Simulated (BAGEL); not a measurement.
# B3LYP/6-31G(d) (density fitting with cc-pvqz-jkfit, spherical functions) run of C3H2N2 (SMILES N#CCC#N)

What is the energy change on altering one bond length of C3H2N2 at B3LYP/6-31G* (density fitting with cc-pvqz-jkfit, spherical functions)? 

Program for the calculation: BAGEL 1.2.2.

1 further run of the same task is left out (set aside as unsound or not needed).

**Measured values to compare with.**

From NIST CCCBDB, for the gas: dipole moment 3.73 D.

The runs below are set against these values where they give the same quantity.

## Step 1: The structure to begin with

C3H2N2 has 7 atoms, charge 0, and is taken as a singlet. SMILES: `N#CCC#N`. The coordinates come from a PBE0-D4/def2-TZVP relaxation.

Bond lengths: N1–C2 1.147 Å, C2–C3 1.458 Å, C3–C4 1.458 Å, C4–N5 1.147 Å, C3–H6 1.094 Å, C3–H7 1.094 Å. Angles: N1–C2–C3 178.6°, C2–C3–C4 112.8°, C3–C4–N5 178.6°, C2–C3–H6 109.1°, C2–C3–H7 109.1°, C4–C3–H6 109.1°, C4–C3–H7 109.1°, H6–C3–H7 107.4°.

## Step 2: The energy at B3LYP/6-31G(d) (density fitting with cc-pvqz-jkfit, spherical functions)

Contents of input.json:

```json
{ "bagel" : [

{
  "title" : "molecule",
  "basis" : "6-31gs.json",
  "df_basis" : "cc-pvqz-jkfit",
  "angstrom" : true,
  "geometry" : [
    { "atom" : "N", "xyz" : [      -0.585650,      -2.221530,       0.657900 ] },
    { "atom" : "C", "xyz" : [      -0.391150,      -1.105540,       0.475580 ] },
    { "atom" : "C", "xyz" : [      -0.162590,       0.319800,       0.272420 ] },
    { "atom" : "C", "xyz" : [       0.648110,       0.600020,      -0.906290 ] },
    { "atom" : "N", "xyz" : [       1.284310,       0.847250,      -1.828590 ] },
    { "atom" : "H", "xyz" : [       0.334090,       0.732850,       1.155760 ] },
    { "atom" : "H", "xyz" : [      -1.127130,       0.827150,       0.173200 ] }
  ]
},

{
  "title" : "ks",
  "xc_func" : "b3lyp"
},

{
  "title" : "print",
  "file" : "orbitals.molden",
  "orbitals" : true
}

]}
```

The basis set 6-31G* is read from a file made from the Basis Set Exchange's data (not shown).

Run with:

```console
BAGEL_NUM_THREADS=1 BAGEL input.json > input.out
```

The log of the run:

```text
* using 1 threads per process

  ===============================================================
  ===============================================================

  *** Geometry ***

  { "atom" : "N", "xyz" : [     -1.106718,     -4.198083,      1.243251 ] },
  { "atom" : "C", "xyz" : [     -0.739166,     -2.089168,      0.898716 ] },
  { "atom" : "C", "xyz" : [     -0.307251,      0.604334,      0.514799 ] },
  { "atom" : "C", "xyz" : [      1.224750,      1.133873,     -1.712640 ] },
  { "atom" : "N", "xyz" : [      2.426994,      1.601070,     -3.455534 ] },
  { "atom" : "H", "xyz" : [      0.631339,      1.384886,      2.184070 ] },
  { "atom" : "H", "xyz" : [     -2.129967,      1.563087,      0.327301 ] },

  Number of auxiliary basis functions:      632

  Since a DF basis is specified, we compute 2- and 3-index integrals:
    o Being stored without compression. Storage requirement is 0.028 GB

  Number of basis functions:       74
  Number of electrons      :       34

    * METHOD: MOLECULE                             0.38

  *** Kohn-Sham DFT ***

    * Removing 12634 points whose weight is below 1.00e-10
    * Grid points: 91708

  === Nuclear Repulsion ===
   125.4947724898

       - DIIS with orbital gradients will be used.

  === KS iteration (b3lyp / 6-31gs.json) ===
      0       -197.29391796          0.16454424           0.26
      1       -198.40542057          0.18260339           0.25
      2       -190.21574510          0.22850709           0.25
      3       -223.65013598          0.05871332           0.25
      4       -224.75351544          0.02461116           0.25
      5       -224.94610509          0.00801175           0.25
      6       -224.96993603          0.00104146           0.25
      7       -224.97017991          0.00039483           0.25
      8       -224.97020476          0.00026252           0.25
      9       -224.97021906          0.00014707           0.25
     10       -224.97022559          0.00001738           0.25
     11       -224.97022568          0.00000334           0.25
     12       -224.97022569          0.00000167           0.25
     13       -224.97022569          0.00000017           0.25
     14       -224.97022569          0.00000010           0.25
     15       -224.97022569          0.00000008           0.25
     16       -224.97022569          0.00000001           0.25
    * SCF iteration converged.

    * Permanent dipole moment:
           (    0.523700,    -1.030114,    -0.877510) a.u.

    * METHOD: KS                                   4.73

    * METHOD: PRINT                                0.01

  ===============================================================
```

It took 5.4 s on 1 thread of Arm Neoverse V1, shared host; peak memory 0.34 GiB.

## Step 3: The distorted shape

Contents of input.json:

```json
{ "bagel": [

{
  "title": "molecule",
  "basis": "6-31gs.json",
  "df_basis": "cc-pvqz-jkfit",
  "angstrom": "true",
  "geometry": [
    { "atom": "N", "xyz": [      -0.991019,      -2.361647,       1.247282 ] },
    { "atom": "C", "xyz": [      -0.796519,      -1.245657,       1.064962 ] },
    { "atom": "C", "xyz": [      -0.567959,       0.179683,       0.861802 ] },
    { "atom": "C", "xyz": [       0.648110,       0.600020,      -0.906290 ] },
    { "atom": "N", "xyz": [       1.284310,       0.847250,      -1.828590 ] },
    { "atom": "H", "xyz": [      -0.071279,       0.592733,       1.745142 ] },
    { "atom": "H", "xyz": [      -1.532499,       0.687033,       0.762582 ] }
  ]
},

{ "title": "ks", "xc_func": "b3lyp" },

{ "title": "print", "file": "orbitals.molden", "orbitals": "true" }

]}
```

The basis set 6-31G* is read from a file made from the Basis Set Exchange's data (not shown).

Run with:

```console
BAGEL_NUM_THREADS=1 BAGEL input.json > input.out
```

The log of the run:

```text
* using 1 threads per process

  ===============================================================
  ===============================================================

  *** Geometry ***

  { "atom" : "N", "xyz" : [     -1.872754,     -4.462866,      2.357021 ] },
  { "atom" : "C", "xyz" : [     -1.505203,     -2.353951,      2.012487 ] },
  { "atom" : "C", "xyz" : [     -1.073287,      0.339552,      1.628570 ] },
  { "atom" : "C", "xyz" : [      1.224750,      1.133873,     -1.712640 ] },
  { "atom" : "N", "xyz" : [      2.426994,      1.601070,     -3.455534 ] },
  { "atom" : "H", "xyz" : [     -0.134698,      1.120103,      3.297840 ] },
  { "atom" : "H", "xyz" : [     -2.896003,      1.298304,      1.441071 ] },

  Number of auxiliary basis functions:      632

  Since a DF basis is specified, we compute 2- and 3-index integrals:
    o Being stored without compression. Storage requirement is 0.028 GB

  Number of basis functions:       74
  Number of electrons      :       34

    * METHOD: MOLECULE                             0.38

  *** Kohn-Sham DFT ***

    * Removing 11538 points whose weight is below 1.00e-10
    * Grid points: 92804

  === Nuclear Repulsion ===
   113.7997893618

       - DIIS with orbital gradients will be used.

  === KS iteration (b3lyp / 6-31gs.json) ===
      0       -192.84441808          0.14213158           0.27
      1       -150.63072280          0.11134272           0.26
      2       -170.42017437          0.19456982           0.26
      3       -181.58467790          0.13678860           0.26
      4       -193.43784498          0.10291688           0.26
      5       -205.48949137          0.11720319           0.26
      6       -204.35577469          0.12221495           0.26
      7       -132.26216207          0.13926491           0.26
      8       -224.37751264          0.03878295           0.26
      9       -223.75965048          0.05606056           0.26
     10       -224.82147503          0.01002943           0.26
     11       -224.85599774          0.00578067           0.26
     12       -224.86015165          0.00498719           0.26
     13       -224.86707867          0.00135240           0.26
     14       -224.86781823          0.00016388           0.26
     15       -224.86781933          0.00014305           0.26
     16       -224.86782774          0.00001549           0.26
     17       -224.86782780          0.00001164           0.26
     18       -224.86782779          0.00001299           0.26
     19       -224.86782784          0.00000392           0.26
     20       -224.86782785          0.00000050           0.26
     21       -224.86782785          0.00000025           0.26
     22       -224.86782785          0.00000006           0.26
     23       -224.86782785          0.00000003           0.26
     24       -224.86782785          0.00000002           0.26
     25       -224.86782785          0.00000001           0.26
    * SCF iteration converged.

    * Permanent dipole moment:
           (    0.794431,    -0.770785,    -1.255256) a.u.

    * METHOD: KS                                   7.10

    * METHOD: PRINT                                0.01

  ===============================================================
```

Run time: 7.8 s. Hardware: 1 thread of Arm Neoverse V1, shared host; peak memory 0.34 GiB.

## Step 4: Results

At B3LYP/6-31G* (density fitting with cc-pvqz-jkfit, spherical functions):

| quantity | value |
| --- | --- |
| first shape: total energy | -224.97023 Eh |
| first shape: dipole moment | 3.69 D |
| first shape: HOMO energy | -9.55 eV |
| first shape: LUMO energy | -0.33 eV |
| first shape: HOMO–LUMO gap | 9.22 eV |
| distorted shape: total energy | -224.86783 Eh |
| distorted shape: dipole moment | 4.25 D |
| distorted shape: HOMO energy | -9.53 eV |
| distorted shape: LUMO energy | -4.05 eV |
| distorted shape: HOMO–LUMO gap | 5.48 eV |
| energy change with the C3–C4 bond stretched from 1.458 to 2.187 Å | 2.786 eV |

**Reading.** With the C3–C4 bond stretched from 1.458 to 2.187 Å the energy rises by 2.79 eV (269 kJ/mol). The first shape isn't relaxed at this level, so the change isn't measured from a minimum. Experiment gives 3.73 D for the dipole moment (NIST CCCBDB), so the computed value is 0.04 D (1.1 %) too low.
